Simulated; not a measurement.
**AlBHO (quartet): inputs that go wrong**

2 inputs are run for AlBHO (quartet) as typed; the log has to tell whether the result can be used and what must change.

The runs use an electronic-structure code, Gaussian basis; the settings change from run to run.

### 1 What is computed

The geometry is a PBE0/def2-TZVP stationary point (not a proven minimum) of the parent state, kept for this charge and spin.

4 atoms, charge 0, spin multiplicity 4.

Atoms are counted from 1 here; the program's logs count them from 0.

Bond lengths: B1–Al2 2.029 Å, B1–H4 1.182 Å, Al2–O3 1.599 Å. Angles: Al2–B1–H4 180.0°, B1–Al2–O3 180.0°.

### 2 Try 1

Input file in.yaml:

```yaml
crystal:
  periodic: [false, false, false]
  atoms:
    - {symbol: B, position_ang: [0.000000, 0.000000, 1.119000]}
    - {symbol: Al, position_ang: [0.000000, 0.000000, -0.910400]}
    - {symbol: O, position_ang: [0.000000, 0.000000, -2.509300]}
    - {symbol: H, position_ang: [0.000000, 0.000000, 2.300700]}
basis:
  gaussian: {orbitals: 6-31G}
correlation: {method: sc_nevpt2, electrons: all, active_space: {window: {electrons: 5, orbitals: 5}}}
magnetization: {spin_polarized: true, initial_magnetization: 3}
```

The run is started by

```
> dft run in.yaml --threads 1 --pin off --events-out ev --progress --plain --max-ram 2393MiB
```

Output:

```text
Error: invalid value for `correlation.active_space`: it starts from restricted Hartree–Fock orbitals; set hamiltonian.xc: hf without magnetization.spin_polarized
```

Run time: 0.03 s. Hardware: 1 thread of AMD EPYC 9R45, shared host.

**Diagnosis.** The run was refused. An active space is asked on unrestricted orbitals. To mend it, drop spin_polarized: true.

### 3 Try 2

Input file in.yaml:

```yaml
crystal:
  periodic: [false, false, false]
  atoms:
    - {symbol: B, position_ang: [0.000000, 0.000000, 1.119000]}
    - {symbol: Al, position_ang: [0.000000, 0.000000, -0.910400]}
    - {symbol: O, position_ang: [0.000000, 0.000000, -2.509300]}
    - {symbol: H, position_ang: [0.000000, 0.000000, 2.300700]}
basis:
  gaussian: {orbitals: cc-pVDZ, point_charges: [{charge: -0.50, position_ang: [2.964, -0.869, -0.437]}]}
magnetization: {spin_polarized: false, initial_magnetization: 3}
correlation: {active_space: {window: {electrons: 40, orbitals: 30}}}
```

Launched as before.

Output:

```text
Functional definition: HF
  name "HF"
  cite "Fock, Z. Phys. 61, 126 (1930) doi:10.1007/BF01340294"
  parent pbe
  exchange = exact_x
  correlation = 0
486 factors; integrals over basis functions are off by at most 8.6e-4 eV
mean field evaluation 1: about -9294.6858 eV, gradient 4.6e1 eV
mean field evaluation 2: about -9294.7313 eV, gradient 4.6e1 eV
mean field evaluation 4: about -9297.3134 eV, gradient 3.2e1 eV
mean field evaluation 8: about -9301.6406 eV, gradient 1.8e0 eV
mean field evaluation 16: about -9301.7017 eV, gradient 5.7e-6 eV
mean field evaluation 32: about -9297.4204 eV, gradient 2.9e1 eV
mean field evaluation 64: about -9302.9110 eV, gradient 4.4e0 eV
mean field evaluation 96: about -9303.7009 eV, gradient 9.7e-5 eV
mean field evaluation 128: about -9303.7307 eV, gradient 7.5e-1 eV
mean field evaluation 160: about -9303.7435 eV, gradient 4.7e-2 eV
mean field evaluation 192: about -9298.8101 eV, gradient 1.8e1 eV
mean field evaluation 224: about -9303.6739 eV, gradient 1.9e0 eV
mean field -9303.74453252 eV, -341.9063052657 hartree, gradient 5.2e-6 eV, S^2 3.750000; 13 other end points of the search recorded, 0 dependent functions left out
reference -9303.74453252 eV, -341.9063052657 hartree; 15, 12 occupied and 36, 39 virtual orbitals, 486 factors
Error: 40 electrons in 30 orbitals form no window around the highest filled level of the reference
```

It took 1.2 s on 1 thread of AMD EPYC 9R45, shared host.

Diagnosis: The run stopped with an error. The active window can't be built from these electrons and orbitals. To mend it, choose counts that fit the spin, the electrons and the basis.

### 4 Summary

```
try                  level                ended                                                               cause    time
  1      NEVPT2(5,5)/6-31G              refused                   an active space is asked on unrestricted orbitals  0.03 s
  2  CASSCF(40,30)/cc-pVDZ  stopped by an error  the active window can't be built from these electrons and orbitals   1.2 s
```

1 refused, 1 stopped by an error.
